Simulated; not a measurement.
# CFSi− (SMILES FC#[Si-]): one structure at several levels

The atoms stand at a structure displaced at random from a GFN2-xTB minimum. How far do the functionals agree with CCSD(T) there?

Computed with an electronic-structure code, Gaussian basis. Level: single points in def2-TZVPPD.

Cores are frozen in the correlated methods.

## 1. The system as given

SMILES `FC#[Si-]`, 3 atoms, charge -1, spin multiplicity 1.

Atoms are counted from 1 here; the program's logs count them from 0.

Bond lengths: C2–Si3 1.627 Å.

As a file:

```xyz
3

F     0.14350    1.52900    0.22690
C    -0.02790    0.05940   -0.04470
Si   -0.11790   -1.55550   -0.21950
```

## 2. CCSD(T)/def2-TZVPPD

run/in.yaml

```yaml
crystal:
  periodic: [false, false, false]
  atoms:
    - {symbol: F, position_ang: [0.143500, 1.529000, 0.226900]}
    - {symbol: C, position_ang: [-0.027900, 0.059400, -0.044700]}
    - {symbol: Si, position_ang: [-0.117900, -1.555500, -0.219500]}
basis:
  gaussian: {orbitals: "def2-TZVPPD.json"}
total_charge: -1
correlation: {method: ccsd_t}
output: {forces: true}
```

The basis file named in the input lies beside it (Basis Set Exchange, JSON).

The command line of these runs was not kept.

The log of the run (excerpt; [...] marks lines left out):

```text
Functional definition: HF
  name "HF"
  cite "Fock, Z. Phys. 61, 126 (1930) doi:10.1007/BF01340294"
  parent pbe
[...]
775 factors; integrals over basis functions are off by at most 9.2e-4 eV
[...]
mean field -11596.68932307 eV, -426.1704721044 hartree, gradient 6.7e-6 eV, S^2 0.000000; 0 other end points of the search recorded, 0 dependent functions left out; unrestricted orbitals would lower it
7 core orbitals not correlated: weight in the atoms' cores, before any rotation towards them, 1.000 or more for the frozen orbitals, at most 0.000 for the correlated occupied ones
reference -11596.68932307 eV, -426.1704721044 hartree; 8, 8 occupied and 110, 110 virtual orbitals, 775 factors
second order -14.73067499 eV of doubles, -0.00000000 eV of singles
cycle   1  -14.19088961 eV  change    5.4e-1 eV  update   1.3e-1
[...]
cycle  14  -14.82263812 eV  change    1.1e-6 eV  update   1.3e-6
perturbative correction -0.83870269 eV, -0.0308217553 hartree
[...]
Total energy: -11612.35066388 eV, -426.7460157635 hartree
Atom 0 at     0.143500     1.529000     0.226900 Å, force    -0.408195    -3.073162    -0.630536 eV/Å
Atom 1 at    -0.027900     0.059400    -0.044700 Å, force     0.531416     4.471468     0.838838 eV/Å
Atom 2 at    -0.117900    -1.555500    -0.219500 Å, force    -0.123221    -1.398306    -0.208302 eV/Å
Dipole moment:     0.045695     0.260639     0.067402 e Å
```

Run time: 15 s. Hardware: 4 threads, shared host; peak memory 0.99 GiB.

## 3. PBE0-D4/def2-TZVPPD

run/in.yaml: that of step 2 with these lines changed.

```diff
@@ -9,3 +9,3 @@
 total_charge: -1
-correlation: {method: ccsd_t}
-output: {forces: true}
+hamiltonian: {xc: pbe0, dispersion: d4}
+output: {forces: true, orbitals: {seedname: orbitals}}
```

The log in run was not kept; the run's report gives a total energy of -11623.455347 eV.

Wall time 0.65 s (4 threads, shared host); peak memory 0.18 GiB.

## 4. wB97M-V/def2-TZVPPD

run/in.yaml: that of step 3 with these lines changed.

```diff
@@ -9,3 +9,3 @@
 total_charge: -1
-hamiltonian: {xc: pbe0, dispersion: d4}
-output: {forces: true, orbitals: {seedname: orbitals}}
+hamiltonian: {xc: {name: wB97M-V}}
+output: {forces: true}
```

The log of the run (excerpt; [...] marks lines left out):

```text
Functional definition: wB97M-V
  name "wB97M-V"
  cite "Mardirossian & Head-Gordon, J. Chem. Phys. 144, 214110 (2016) doi:10.1063/1.4952647"
  cite "Becke, J. Chem. Phys. 107, 8554 (1997) doi:10.1063/1.475007"
  cite "Vydrov & Van Voorhis, J. Chem. Phys. 133, 244103 (2010) doi:10.1063/1.3521275"
  # Of w^i u^j: cxij and so on, Table III.
[...]
  gx(w, u) = 1 - cx + cx01*u + cx10*w
  gss(w, u) = css00 + css04*u^4 + css10*w + css20*w^2 + css43*w^4*u^3
  gos(w, u) = cos00 + cos10*w + (cos20 + cos21*u)*w^2 + (cos60 + cos61*u)*w^6
[...]
      + integral(e_c_pw_mod_opposite_spin*gos(b97_w_opposite, b97_u_opposite)) + vv10(b, c)
681 factors; their error is unknown
169 factors; integrals over basis functions are off by at most 1.2e-4 eV
[...]
mean field -11629.25921550 eV, -427.3673935746 hartree, gradient 7.6e-5 eV, S^2 0.000000; 0 other end points of the search recorded, 0 dependent functions left out
[...]
reference -11629.25926355 eV, -427.3673953403 hartree; 15, 15 occupied and 110, 110 virtual orbitals, 681 factors
Total energy: -11629.25926355 eV, -427.3673953403 hartree
Atom 0 at     0.143500     1.529000     0.226900 Å, force    -0.438597    -3.280604    -0.676680 eV/Å
Atom 1 at    -0.027900     0.059400    -0.044700 Å, force     0.499055     3.451404     0.759214 eV/Å
Atom 2 at    -0.117900    -1.555500    -0.219500 Å, force    -0.060458    -0.170800    -0.082534 eV/Å
Dipole moment:     0.042865     0.170700     0.060411 e Å
```

It took 2.1 s on 4 threads, shared host; peak memory 0.23 GiB.

## 5. r2SCAN-D4/def2-TZVPPD

run/in.yaml: that of step 4 with these lines changed.

```diff
@@ -9,3 +9,3 @@
 total_charge: -1
-hamiltonian: {xc: {name: wB97M-V}}
+hamiltonian: {xc: r2scan, dispersion: d4}
 output: {forces: true}
```

The log in run was not kept; the run's report gives a total energy of -11628.270854 eV.

Run time: 1.2 s. Hardware: 4 threads, shared host; peak memory 0.14 GiB.

## 6. PBE-D4/def2-TZVPPD

run/in.yaml: that of step 5 with these lines changed.

```diff
@@ -9,3 +9,3 @@
 total_charge: -1
-hamiltonian: {xc: r2scan, dispersion: d4}
+hamiltonian: {xc: pbe, dispersion: d4}
 output: {forces: true}
```

The log in run was not kept; the run's report gives a total energy of -11623.193085 eV.

It took 0.55 s on 4 threads, shared host; peak memory 0.12 GiB.

## 7. LC-wPBE/def2-TZVPPD

run/in.yaml: that of step 6 with these lines changed.

```diff
@@ -9,3 +9,3 @@
 total_charge: -1
-hamiltonian: {xc: pbe, dispersion: d4}
+hamiltonian: {xc: {name: LC-wPBE}}
 output: {forces: true}
```

The log in run was not kept; the run's report gives a total energy of -11625.311603 eV.

It took 0.75 s on 4 threads, shared host; peak memory 0.14 GiB.

## 8. BLYP-D4/def2-TZVPPD

run/in.yaml: that of step 7 with these lines changed.

```diff
@@ -9,3 +9,3 @@
 total_charge: -1
-hamiltonian: {xc: {name: LC-wPBE}}
+hamiltonian: {xc: {name: BLYP}, dispersion: d4}
 output: {forces: true}
```

The log of the run (excerpt; [...] marks lines left out):

```text
Functional definition: BLYP
  name "BLYP"
  cite "Becke, Phys. Rev. A 38, 3098 (1988) doi:10.1103/PhysRevA.38.3098"
  cite "Lee, Yang & Parr, Phys. Rev. B 37, 785 (1988) doi:10.1103/PhysRevB.37.785"
[...]
676 factors; their error is unknown
[...]
mean field -11630.64256002 eV, -427.4182305482 hartree, gradient 7.4e-6 eV, S^2 0.000000; 0 other end points of the search recorded, 0 dependent functions left out
[...]
reference -11630.64283197 eV, -427.4182405420 hartree; 15, 15 occupied and 110, 110 virtual orbitals, 676 factors
Total energy: -11630.77486671 eV, -427.4230927291 hartree
Atom 0 at     0.143500     1.529000     0.226900 Å, force    -0.330517    -2.406967    -0.507441 eV/Å
Atom 1 at    -0.027900     0.059400    -0.044700 Å, force     0.448874     3.717655     0.706284 eV/Å
Atom 2 at    -0.117900    -1.555500    -0.219500 Å, force    -0.118358    -1.310688    -0.198843 eV/Å
Dipole moment:     0.048420     0.257471     0.070708 e Å
```

It took 0.65 s on 4 threads, shared host; peak memory 0.12 GiB.

## 9. The levels compared

| method | RMS force component (eV/Å) | RMS error against CCSD(T) (eV/Å) | angle to CCSD(T) forces (°) |
| --- | --- | --- | --- |
| CCSD(T) | 1.915 | reference | reference |
| PBE0-D4 | 1.834 | 0.383 | 11.5 |
| wB97M-V | 1.639 | 0.540 | 15.0 |
| r2SCAN-D4 | 1.769 | 0.261 | 6.7 |
| PBE-D4 | 1.744 | 0.171 | 0.4 |
| LC-wPBE | 1.653 | 0.802 | 24.6 |
| BLYP-D4 | 1.579 | 0.344 | 2.5 |

Cost and force error (times from a shared host):

| method | time | RMS force error (eV/Å) |
| --- | --- | --- |
| CCSD(T) | 15 s | 0 |
| PBE0-D4 | 0.65 s | 0.383 |
| wB97M-V | 2.1 s | 0.540 |
| r2SCAN-D4 | 1.2 s | 0.261 |
| PBE-D4 | 0.55 s | 0.171 |
| LC-wPBE | 0.75 s | 0.802 |
| BLYP-D4 | 0.65 s | 0.344 |

## 10. Summary of results

| quantity | value |
| --- | --- |
| RMS force component | 1.579 to 1.915 eV/Å over the methods |
| RMS force error | PBE0-D4 0.383, wB97M-V 0.540, r2SCAN-D4 0.261, PBE-D4 0.171, LC-wPBE 0.802, BLYP-D4 0.344 eV/Å |
| HOMO and LUMO, PBE0-D4 | -0.60 and 4.17 eV |
| T1 diagnostic | 0.020 |

The forces of PBE-D4 come nearest to CCSD(T), those of LC-wPBE are farthest. Frozen-core CCSD(T) forces in triple zeta carry basis errors of their own, and this is one geometry, so small gaps rank nothing. The restricted Hartree–Fock reference is unstable towards an unrestricted one at one or more of these structures.
